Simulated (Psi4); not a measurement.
# HCN (hydrogen cyanide): HF/pcseg-2

Wanted: energy and gradient of HCN (hydrogen cyanide). The job is set up through a Python script.

The calculation is run with Psi4 1.11.

3 further runs of the same task are left out: 3 that didn't finish.

**Measured values to compare with.**

NIST CCCBDB quotes, for the gas: dipole moment 2.98 D.

The runs below are set against these values where they give the same quantity.

## 1. The structure to begin with

HCN: 3 atoms, total charge 0, spin state singlet. SMILES: `C#N`. Geometry: relaxed at PBE0-D4/def2-TZVP.

Bond lengths: C1–N2 1.146 Å, C1–H3 1.069 Å. Angles: N2–C1–H3 180.0°.

## 2. Energy and forces at HF/pcseg-2

chn.xyz

```xyz
3
CHN
C     -0.005600    -0.024400    -0.005600
N      0.252000     1.061000     0.255200
H     -0.246400    -1.036600    -0.249500
```

chn.py

```python
import psi4

psi4.set_memory(1600000000)
psi4.set_num_threads(1)
psi4.set_output_file('run.log', False)

with open('chn.xyz') as f:
    atoms = ''.join(f.readlines()[2:])
mol = psi4.geometry('0 1\n' + atoms + 'symmetry c1')

psi4.set_options({
    'basis': 'pcseg-2',
    'puream': True,
    'e_convergence': 1e-09,
    'd_convergence': 1e-08,
    'scf_type': 'pk',
})

E, wfn = psi4.gradient("scf", return_wfn=True)
psi4.oeprop(wfn, "QUADRUPOLE", "WIBERG_LOWDIN_INDICES", "MULLIKEN_CHARGES")
print('gradient / Eh bohr^-1')
print(E.np.round(6))
print(f'energy = {wfn.energy():.10f} Eh')
```

Command:

```console
$ python chn.py
```

run.log:

```text
[...]
  Running in c1 symmetry.
[...]
  Nuclear repulsion =   24.044168574042338
[...]
  Multiplicity = 1
[...]
  Nalpha       = 7
  Nbeta        = 7
[...]
    Number of basis functions: 74
[...]
   @RHF iter   1:   -92.85032756212564   -9.11641e-01   4.71411e-03 DIIS/ADIIS
[...]
   @RHF iter  10:   -92.90677210209721   -5.54223e-13   1.89099e-09 DIIS
[...]
    Orbital Energies [Eh]
    ---------------------
    Doubly Occupied:
       1A    -15.590702     2A    -11.284144     3A     -1.239981
       4A     -0.810480     5A     -0.581438     6A     -0.499367
       7A     -0.499367
[...]
  @RHF Final Energy:   -92.90677210209721
   => Energetics <=
    Nuclear Repulsion Energy =             24.0441685740423381
    One-Electron Energy =                -172.8909213393507969
    Two-Electron Energy =                  55.9399806632112444
    Total Energy =                        -92.9067721020972073
[...]
  -Total Gradient:
     Atom            X                  Y                   Z
    ------   -----------------  -----------------  -----------------
       1        0.016192436920    -0.048358140181    -0.000000000000
       2       -0.019127153182     0.056959491261     0.000000000000
       3        0.002934716261    -0.008601351079     0.000000000000
[...]
 Multipole Moments:
 ------------------------------------------------------------------------------------
     Multipole            Electronic (a.u.)      Nuclear  (a.u.)        Total (a.u.)
 ------------------------------------------------------------------------------------
 L = 1.  Multiply by 2.5417464519 to convert [e a0] to [Debye]
 Dipole X            :         -0.0716995            0.4862543            0.4145548
 Dipole Y            :          0.2121364           -1.4432382           -1.2311018
 Dipole Z            :         -0.0000000            0.0000000           -0.0000000
 Magnitude           :                                                    1.2990255
 L = 2.  Multiply by 1.3450342976 to convert [e a0^2] to [Debye ang]
 Quadrupole XX       :        -11.1833109            2.5163063           -8.6670047
 Quadrupole XY       :          6.8818891           -7.4761819           -0.5942928
[...]
  Mulliken Charges: (a.u.)
   Center  Symbol    Alpha    Beta     Spin     Total
       1     C     2.92637  2.92637  0.00000  0.14726
       2     N     3.63599  3.63599  0.00000 -0.27197
       3     H     0.43764  0.43764  0.00000  0.12471
   Total alpha =  7.00000, Total beta =  7.00000, Total charge =  0.00000
  Wiberg Bond Indices using Orthogonal Lowdin Orbitals:
[...]
```

On the terminal:

```text
gradient / Eh bohr^-1
[[ 0.016192 -0.048358 -0.      ]
 [-0.019127  0.056959  0.      ]
 [ 0.002935 -0.008601  0.      ]]
energy = -92.9067721021 Eh
```

Run time: 6.6 s. Hardware: 1 thread of Intel Xeon Platinum 8259CL at 2.50GHz (Skylake/Cascade Lake), shared host; peak memory 0.26 GiB.

## 3. Results

Level: HF/pcseg-2.

| quantity | value |
| --- | --- |
| total energy | -92.90677 Eh |
| dipole moment | 3.30 D |
| HOMO energy | -13.59 eV |
| LUMO energy | 2.56 eV |
| HOMO–LUMO gap | 16.15 eV |
| largest force on an atom | 3.090 eV/Å |

Mulliken charges run from -0.27 on N2 to +0.15 on C1; they depend strongly on the basis. The largest force is 3.09 eV/Å: the shape isn't a stationary point for this species at this level. The measured dipole moment is 2.98 D (NIST CCCBDB); the computed value is 0.32 D (11 %) too high.
